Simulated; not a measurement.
# PH₃+ (doublet): wB97M-V, B2PLYP over a scan of the distance P1–H2, cc-pVDZ, part 2 of 3

Gaussian basis; cc-pVDZ, all electrons in the functionals, frozen cores in the correlation of double hybrids and RPA. Earlier steps stand in the parts before.

## Step 8: wB97M-V, 2.298 Å

Contents of in.yaml:

```yaml
crystal:
  periodic: [false, false, false]
  atoms:
    - {symbol: P, position_ang: [-0.025451, -0.000319, -0.039986]}
    - {symbol: H, position_ang: [2.189641, 0.023486, 0.571248]}
    - {symbol: H, position_ang: [-0.715939, 1.166511, 0.327133]}
    - {symbol: H, position_ang: [-0.691615, -1.180191, 0.330378]}
basis:
  gaussian: {orbitals: cc-pVDZ}
total_charge: 1
magnetization: {spin_polarized: true, initial_magnetization: 1}
hamiltonian: {xc: {name: wB97M-V}}
output: {forces: true, orbitals: {seedname: orbitals}}
```

Started as:

```bash
$ dft run in.yaml --threads 1 --pin off --events-out ev --progress --plain --max-ram 2816MiB --backend cpu
```

Output:

```text
Functional definition: wB97M-V
  name "wB97M-V"
  cite "Mardirossian & Head-Gordon, J. Chem. Phys. 144, 214110 (2016) doi:10.1063/1.4952647"
  cite "Becke, J. Chem. Phys. 107, 8554 (1997) doi:10.1063/1.475007"
  cite "Vydrov & Van Voorhis, J. Chem. Phys. 133, 244103 (2010) doi:10.1063/1.3521275"
  # Of w^i u^j: cxij and so on, Table III.
  parameter omega = 0.3/bohr
  parameter cx = 0.15
  parameter cx01 = 1.007
  parameter cx10 = 0.259
  parameter css00 = 0.443
  parameter css04 = -1.437
  parameter css10 = -4.535
  parameter css20 = -3.390
  parameter css43 = 4.278
  parameter cos00 = 1.000
  parameter cos10 = 1.358
  parameter cos20 = 2.924
  parameter cos21 = -8.812
  parameter cos60 = -1.390
  parameter cos61 = 9.142
  parameter b = 6.0
  parameter c = 0.01
  gx(w, u) = 1 - cx + cx01*u + cx10*w
  gss(w, u) = css00 + css04*u^4 + css10*w + css20*w^2 + css43*w^4*u^3
  gos(w, u) = cos00 + cos10*w + (cos20 + cos21*u)*w^2 + (cos60 + cos61*u)*w^6
  exchange = spin_sum(e_x_unif_sr(omega)*gx(b97_w, b97_u_x)) + cx*exact_x_sr(omega) + exact_x_lr(omega)
  correlation = spin_sum(e_c_pw_mod_same_spin*gss(b97_w, b97_u_same))
      + integral(e_c_pw_mod_opposite_spin*gos(b97_w_opposite, b97_u_opposite)) + vv10(b, c)
325 factors; integrals over basis functions are off by at most 1.3e-3 eV
112 factors; integrals over basis functions are off by at most 2.1e-5 eV
mean field evaluation 1: about -9322.2807 eV, gradient 9.9e0 eV
mean field evaluation 2: about -9323.1916 eV, gradient 7.1e0 eV
mean field evaluation 4: about -9323.5870 eV, gradient 7.6e-1 eV
mean field evaluation 8: about -9323.6409 eV, gradient 2.0e-1 eV
mean field evaluation 16: about -9323.6551 eV, gradient 1.9e-2 eV
mean field evaluation 32: about -9323.5126 eV, gradient 7.9e-1 eV
mean field -9323.65516581 eV, -342.6380075430 hartree, gradient 2.2e-5 eV, S^2 0.808041; 2 other end points of the search recorded, 0 dependent functions left out
the calculation of the forces begins
reference -9323.65519457 eV, -342.6380086000 hartree; 9, 8 occupied and 24, 25 virtual orbitals, 325 factors
Total energy: -9323.65519457 eV, -342.6380086000 hartree
Atom 0 at    -0.025451    -0.000319    -0.039986 Å, force     3.526051     0.036364    -0.133237 eV/Å
Atom 1 at     2.189641     0.023486     0.571248 Å, force    -2.728026    -0.029171    -0.646760 eV/Å
Atom 2 at    -0.715939     1.166511     0.327133 Å, force    -0.400087     0.100088     0.389855 eV/Å
Atom 3 at    -0.691615    -1.180191     0.330378 Å, force    -0.397938    -0.107281     0.390142 eV/Å
Dipole moment:     0.252280     0.002868     0.183119 e Å
```

Wall time 3.2 s (1 thread of AMD EPYC 7R13, shared host).

From the report: ⟨S²⟩ of the determinant 0.808 (pure doublet: 0.75).

From 1.405 Å: +2.757 eV.

## Step 9: wB97M-V, 2.567 Å

Contents of in.yaml:

```yaml
crystal:
  periodic: [false, false, false]
  atoms:
    - {symbol: P, position_ang: [-0.033138, -0.000402, -0.042107]}
    - {symbol: H, position_ang: [2.441249, 0.026190, 0.640676]}
    - {symbol: H, position_ang: [-0.723626, 1.166428, 0.325012]}
    - {symbol: H, position_ang: [-0.699302, -1.180274, 0.328257]}
basis:
  gaussian: {orbitals: cc-pVDZ}
total_charge: 1
magnetization: {spin_polarized: true, initial_magnetization: 1}
hamiltonian: {xc: {name: wB97M-V}}
output: {orbitals: {seedname: orbitals}}
```

Launched as before.

Output, shortened:

```text
Functional definition: wB97M-V
  name "wB97M-V"
  cite "Mardirossian & Head-Gordon, J. Chem. Phys. 144, 214110 (2016) doi:10.1063/1.4952647"
  cite "Becke, J. Chem. Phys. 107, 8554 (1997) doi:10.1063/1.475007"
  cite "Vydrov & Van Voorhis, J. Chem. Phys. 133, 244103 (2010) doi:10.1063/1.3521275"
  # Of w^i u^j: cxij and so on, Table III.
[...]
  gx(w, u) = 1 - cx + cx01*u + cx10*w
[...]
326 factors; integrals over basis functions are off by at most 7.6e-4 eV
112 factors; integrals over basis functions are off by at most 2.6e-5 eV
[...]
mean field -9323.10517889 eV, -342.6177958965 hartree, gradient 2.1e-5 eV, S^2 0.942309; 0 other end points of the search recorded, 0 dependent functions left out
reference -9323.10520823 eV, -342.6177969748 hartree; 9, 8 occupied and 24, 25 virtual orbitals, 326 factors
Total energy: -9323.10520823 eV, -342.6177969748 hartree
```

It took 1.8 s on 1 thread of AMD EPYC 7R13, shared host.

From the report: ⟨S²⟩ of the determinant 0.942 (pure doublet: 0.75).

From 1.405 Å: +3.307 eV.

## Step 10: wB97M-V, 3.056 Å

Contents of in.yaml:

```yaml
crystal:
  periodic: [false, false, false]
  atoms:
    - {symbol: P, position_ang: [-0.047112, -0.000552, -0.045963]}
    - {symbol: H, position_ang: [2.898632, 0.031105, 0.766887]}
    - {symbol: H, position_ang: [-0.737600, 1.166278, 0.321156]}
    - {symbol: H, position_ang: [-0.713276, -1.180424, 0.324401]}
basis:
  gaussian: {orbitals: cc-pVDZ}
total_charge: 1
magnetization: {spin_polarized: true, initial_magnetization: 1}
hamiltonian: {xc: {name: wB97M-V}}
output: {orbitals: {seedname: orbitals}}
```

The command is unchanged.

Output, shortened:

```text
Functional definition: wB97M-V
  name "wB97M-V"
  cite "Mardirossian & Head-Gordon, J. Chem. Phys. 144, 214110 (2016) doi:10.1063/1.4952647"
  cite "Becke, J. Chem. Phys. 107, 8554 (1997) doi:10.1063/1.475007"
  cite "Vydrov & Van Voorhis, J. Chem. Phys. 133, 244103 (2010) doi:10.1063/1.3521275"
  # Of w^i u^j: cxij and so on, Table III.
[...]
  gx(w, u) = 1 - cx + cx01*u + cx10*w
[...]
327 factors; integrals over basis functions are off by at most 7.6e-4 eV
112 factors; integrals over basis functions are off by at most 4.7e-5 eV
[...]
mean field -9322.68853845 eV, -342.6024846429 hartree, gradient 1.4e-5 eV, S^2 0.947247; 2 other end points of the search recorded, 0 dependent functions left out
reference -9322.68856923 eV, -342.6024857741 hartree; 9, 8 occupied and 24, 25 virtual orbitals, 327 factors
Total energy: -9322.68856923 eV, -342.6024857741 hartree
```

It took 4.7 s on 1 thread of AMD EPYC 7R13, shared host.

From the report: ⟨S²⟩ of the determinant 0.947 (pure doublet: 0.75).

From 1.405 Å: +3.723 eV.

## Step 11: wB97M-V, 3.767 Å

Contents of in.yaml:

```yaml
crystal:
  periodic: [false, false, false]
  atoms:
    - {symbol: P, position_ang: [-0.067431, -0.000770, -0.051570]}
    - {symbol: H, position_ang: [3.563661, 0.038252, 0.950395]}
    - {symbol: H, position_ang: [-0.757919, 1.166060, 0.315549]}
    - {symbol: H, position_ang: [-0.733595, -1.180642, 0.318794]}
basis:
  gaussian: {orbitals: cc-pVDZ}
total_charge: 1
magnetization: {spin_polarized: true, initial_magnetization: 1}
hamiltonian: {xc: {name: wB97M-V}}
output: {forces: true, orbitals: {seedname: orbitals}}
```

Launched as before.

Output:

```text
Functional definition: wB97M-V
  name "wB97M-V"
  cite "Mardirossian & Head-Gordon, J. Chem. Phys. 144, 214110 (2016) doi:10.1063/1.4952647"
  cite "Becke, J. Chem. Phys. 107, 8554 (1997) doi:10.1063/1.475007"
  cite "Vydrov & Van Voorhis, J. Chem. Phys. 133, 244103 (2010) doi:10.1063/1.3521275"
  # Of w^i u^j: cxij and so on, Table III.
  parameter omega = 0.3/bohr
  parameter cx = 0.15
  parameter cx01 = 1.007
  parameter cx10 = 0.259
  parameter css00 = 0.443
  parameter css04 = -1.437
  parameter css10 = -4.535
  parameter css20 = -3.390
  parameter css43 = 4.278
  parameter cos00 = 1.000
  parameter cos10 = 1.358
  parameter cos20 = 2.924
  parameter cos21 = -8.812
  parameter cos60 = -1.390
  parameter cos61 = 9.142
  parameter b = 6.0
  parameter c = 0.01
  gx(w, u) = 1 - cx + cx01*u + cx10*w
  gss(w, u) = css00 + css04*u^4 + css10*w + css20*w^2 + css43*w^4*u^3
  gos(w, u) = cos00 + cos10*w + (cos20 + cos21*u)*w^2 + (cos60 + cos61*u)*w^6
  exchange = spin_sum(e_x_unif_sr(omega)*gx(b97_w, b97_u_x)) + cx*exact_x_sr(omega) + exact_x_lr(omega)
  correlation = spin_sum(e_c_pw_mod_same_spin*gss(b97_w, b97_u_same))
      + integral(e_c_pw_mod_opposite_spin*gos(b97_w_opposite, b97_u_opposite)) + vv10(b, c)
327 factors; integrals over basis functions are off by at most 7.6e-4 eV
112 factors; integrals over basis functions are off by at most 9.3e-5 eV
mean field evaluation 1: about -9317.9526 eV, gradient 1.2e1 eV
mean field evaluation 2: about -9305.0206 eV, gradient 2.6e1 eV
mean field evaluation 4: about -9320.7440 eV, gradient 5.9e0 eV
mean field evaluation 8: about -9320.9543 eV, gradient 2.8e0 eV
mean field evaluation 16: about -9322.5003 eV, gradient 4.5e-4 eV
mean field -9322.50029870 eV, -342.5955669597 hartree, gradient 1.8e-5 eV, S^2 0.847200; 2 other end points of the search recorded, 0 dependent functions left out
the calculation of the forces begins
reference -9322.50033176 eV, -342.5955681746 hartree; 9, 8 occupied and 24, 25 virtual orbitals, 327 factors
Total energy: -9322.50033176 eV, -342.5955681746 hartree
Atom 0 at    -0.067431    -0.000770    -0.051570 Å, force     2.290243     0.021989    -1.265445 eV/Å
Atom 1 at     3.563661     0.038252     0.950395 Å, force    -0.125283    -0.001320    -0.015189 eV/Å
Atom 2 at    -0.757919     1.166060     0.315549 Å, force    -1.081958    -0.060680     0.640387 eV/Å
Atom 3 at    -0.733595    -1.180642     0.318794 Å, force    -1.083001     0.040011     0.640247 eV/Å
Dipole moment:    -0.190837    -0.001819     0.115362 e Å
```

Wall time 3.5 s (1 thread of AMD EPYC 7R13, shared host).

From the report: ⟨S²⟩ of the determinant 0.847 (pure doublet: 0.75).

From 1.405 Å: +3.911 eV.

## Step 12: wB97M-V, 4.790 Å

Contents of in.yaml:

```yaml
crystal:
  periodic: [false, false, false]
  atoms:
    - {symbol: P, position_ang: [-0.096666, -0.001084, -0.059637]}
    - {symbol: H, position_ang: [4.520518, 0.048535, 1.214431]}
    - {symbol: H, position_ang: [-0.787154, 1.165745, 0.307482]}
    - {symbol: H, position_ang: [-0.762830, -1.180957, 0.310727]}
basis:
  gaussian: {orbitals: cc-pVDZ}
total_charge: 1
magnetization: {spin_polarized: true, initial_magnetization: 1}
hamiltonian: {xc: {name: wB97M-V}}
output: {orbitals: {seedname: orbitals}}
```

Same command.

Output, shortened:

```text
Functional definition: wB97M-V
  name "wB97M-V"
  cite "Mardirossian & Head-Gordon, J. Chem. Phys. 144, 214110 (2016) doi:10.1063/1.4952647"
  cite "Becke, J. Chem. Phys. 107, 8554 (1997) doi:10.1063/1.475007"
  cite "Vydrov & Van Voorhis, J. Chem. Phys. 133, 244103 (2010) doi:10.1063/1.3521275"
  # Of w^i u^j: cxij and so on, Table III.
[...]
  gx(w, u) = 1 - cx + cx01*u + cx10*w
[...]
325 factors; integrals over basis functions are off by at most 7.6e-4 eV
112 factors; integrals over basis functions are off by at most 1.2e-4 eV
[...]
mean field -9322.44484351 eV, -342.5935290188 hartree, gradient 2.2e-6 eV, S^2 0.760043; 4 other end points of the search recorded, 0 dependent functions left out
reference -9322.44487996 eV, -342.5935303585 hartree; 9, 8 occupied and 24, 25 virtual orbitals, 325 factors
Total energy: -9322.44487996 eV, -342.5935303585 hartree
```

Run time: 3.9 s. Hardware: 1 thread of AMD EPYC 7R13, shared host.

From the report: ⟨S²⟩ of the determinant 0.760 (pure doublet: 0.75).

From 1.405 Å: +3.967 eV.

## Step 13: B2PLYP, 1.104 Å

Contents of in.yaml:

```yaml
crystal:
  periodic: [false, false, false]
  atoms:
    - {symbol: P, position_ang: [0.008671, 0.000048, -0.030570]}
    - {symbol: H, position_ang: [1.072841, 0.011484, 0.263077]}
    - {symbol: H, position_ang: [-0.681817, 1.166878, 0.336549]}
    - {symbol: H, position_ang: [-0.657493, -1.179824, 0.339794]}
basis:
  gaussian: {orbitals: cc-pVDZ}
total_charge: 1
magnetization: {spin_polarized: true, initial_magnetization: 1}
hamiltonian: {xc: {name: B2PLYP}}
correlation: {electrons: outside_noble_gas}
```

The command is unchanged.

Output, shortened:

```text
Functional definition: B2PLYP
  name "B2PLYP"
  cite "Grimme, J. Chem. Phys. 124, 034108 (2006) doi:10.1063/1.2148954"
  cite "Becke, Phys. Rev. A 38, 3098 (1988) doi:10.1103/PhysRevA.38.3098"
  cite "Lee, Yang & Parr, Phys. Rev. B 37, 785 (1988) doi:10.1103/PhysRevB.37.785"
[...]
319 factors; integrals over basis functions are off by at most 1.0e-3 eV
[...]
mean field -9321.01752643 eV, -342.5410760838 hartree, gradient 2.8e-6 eV, S^2 0.753589; 0 other end points of the search recorded, 0 dependent functions left out
5 core orbitals not correlated: weight in the atoms' cores, before any rotation towards them, 1.000 or more for the frozen orbitals, at most 0.000 for the correlated occupied ones
reference -9321.01762916 eV, -342.5410798591 hartree; 4, 3 occupied and 24, 25 virtual orbitals, 319 factors
second order -3.46159693 eV of doubles, -0.00000000 eV of singles
Total energy: -9321.95226033 eV, -342.5754269211 hartree
```

Wall time 0.52 s (1 thread of AMD EPYC 7R13, shared host).

From the report: ⟨S²⟩ of the determinant 0.754 (pure doublet: 0.75).

## Step 14: B2PLYP, 1.266 Å

Contents of in.yaml:

```yaml
crystal:
  periodic: [false, false, false]
  atoms:
    - {symbol: P, position_ang: [0.004042, -0.000002, -0.031848]}
    - {symbol: H, position_ang: [1.224366, 0.013112, 0.304889]}
    - {symbol: H, position_ang: [-0.686446, 1.166828, 0.335271]}
    - {symbol: H, position_ang: [-0.662122, -1.179874, 0.338516]}
basis:
  gaussian: {orbitals: cc-pVDZ}
total_charge: 1
magnetization: {spin_polarized: true, initial_magnetization: 1}
hamiltonian: {xc: {name: B2PLYP}}
correlation: {electrons: outside_noble_gas}
```

Launched as before.

Output, shortened:

```text
Functional definition: B2PLYP
  name "B2PLYP"
  cite "Grimme, J. Chem. Phys. 124, 034108 (2006) doi:10.1063/1.2148954"
  cite "Becke, Phys. Rev. A 38, 3098 (1988) doi:10.1103/PhysRevA.38.3098"
  cite "Lee, Yang & Parr, Phys. Rev. B 37, 785 (1988) doi:10.1103/PhysRevB.37.785"
[...]
319 factors; integrals over basis functions are off by at most 1.2e-3 eV
[...]
mean field -9322.53519606 eV, -342.5968494138 hartree, gradient 5.6e-6 eV, S^2 0.753589; 0 other end points of the search recorded, 0 dependent functions left out
5 core orbitals not correlated: weight in the atoms' cores, before any rotation towards them, 1.000 or more for the frozen orbitals, at most 0.000 for the correlated occupied ones
reference -9322.53529834 eV, -342.5968531726 hartree; 4, 3 occupied and 24, 25 virtual orbitals, 319 factors
second order -3.48760100 eV of doubles, -0.00000000 eV of singles
Total energy: -9323.47695061 eV, -342.6314582553 hartree
```

Wall time 0.52 s (1 thread of AMD EPYC 7R13, shared host).

From the report: ⟨S²⟩ of the determinant 0.754 (pure doublet: 0.75).

## Step 15: B2PLYP, 1.405 Å

Contents of in.yaml:

```yaml
crystal:
  periodic: [false, false, false]
  atoms:
    - {symbol: P, position_ang: [0.000079, -0.000045, -0.032941]}
    - {symbol: H, position_ang: [1.354052, 0.014506, 0.340675]}
    - {symbol: H, position_ang: [-0.690409, 1.166785, 0.334178]}
    - {symbol: H, position_ang: [-0.666085, -1.179917, 0.337423]}
basis:
  gaussian: {orbitals: cc-pVDZ}
total_charge: 1
magnetization: {spin_polarized: true, initial_magnetization: 1}
hamiltonian: {xc: {name: B2PLYP}}
correlation: {electrons: outside_noble_gas}
```

The command is unchanged.

Output, shortened:

```text
Functional definition: B2PLYP
  name "B2PLYP"
  cite "Grimme, J. Chem. Phys. 124, 034108 (2006) doi:10.1063/1.2148954"
  cite "Becke, Phys. Rev. A 38, 3098 (1988) doi:10.1103/PhysRevA.38.3098"
  cite "Lee, Yang & Parr, Phys. Rev. B 37, 785 (1988) doi:10.1103/PhysRevB.37.785"
[...]
321 factors; integrals over basis functions are off by at most 1.2e-3 eV
[...]
mean field -9322.83323270 eV, -342.6078020585 hartree, gradient 1.5e-6 eV, S^2 0.753607; 0 other end points of the search recorded, 0 dependent functions left out
5 core orbitals not correlated: weight in the atoms' cores, before any rotation towards them, 1.000 or more for the frozen orbitals, at most 0.000 for the correlated occupied ones
reference -9322.83333691 eV, -342.6078058880 hartree; 4, 3 occupied and 24, 25 virtual orbitals, 321 factors
second order -3.52670527 eV of doubles, -0.00000000 eV of singles
Total energy: -9323.78554733 eV, -342.6427989755 hartree
```

It took 0.55 s on 1 thread of AMD EPYC 7R13, shared host.

From the report: ⟨S²⟩ of the determinant 0.754 (pure doublet: 0.75).

## Step 16: B2PLYP, 1.559 Å

Contents of in.yaml:

```yaml
crystal:
  periodic: [false, false, false]
  atoms:
    - {symbol: P, position_ang: [-0.004332, -0.000092, -0.034158]}
    - {symbol: H, position_ang: [1.498422, 0.016058, 0.380512]}
    - {symbol: H, position_ang: [-0.694820, 1.166738, 0.332961]}
    - {symbol: H, position_ang: [-0.670496, -1.179964, 0.336206]}
basis:
  gaussian: {orbitals: cc-pVDZ}
total_charge: 1
magnetization: {spin_polarized: true, initial_magnetization: 1}
hamiltonian: {xc: {name: B2PLYP}}
correlation: {electrons: outside_noble_gas}
```

Same command.

Output, shortened:

```text
Functional definition: B2PLYP
  name "B2PLYP"
  cite "Grimme, J. Chem. Phys. 124, 034108 (2006) doi:10.1063/1.2148954"
  cite "Becke, Phys. Rev. A 38, 3098 (1988) doi:10.1103/PhysRevA.38.3098"
  cite "Lee, Yang & Parr, Phys. Rev. B 37, 785 (1988) doi:10.1103/PhysRevB.37.785"
[...]
320 factors; integrals over basis functions are off by at most 1.2e-3 eV
[...]
mean field -9322.61606888 eV, -342.5998214351 hartree, gradient 6.3e-6 eV, S^2 0.753619; 0 other end points of the search recorded, 0 dependent functions left out
5 core orbitals not correlated: weight in the atoms' cores, before any rotation towards them, 1.000 or more for the frozen orbitals, at most 0.000 for the correlated occupied ones
reference -9322.61617573 eV, -342.5998253619 hartree; 4, 3 occupied and 24, 25 virtual orbitals, 320 factors
second order -3.58543248 eV of doubles, -0.00000000 eV of singles
Total energy: -9323.58424250 eV, -342.6354011595 hartree
```

Wall time 0.58 s (1 thread of AMD EPYC 7R13, shared host).

From the report: ⟨S²⟩ of the determinant 0.754 (pure doublet: 0.75).

From 1.405 Å: +0.201 eV.

(Part 2 of 3 ends here.)
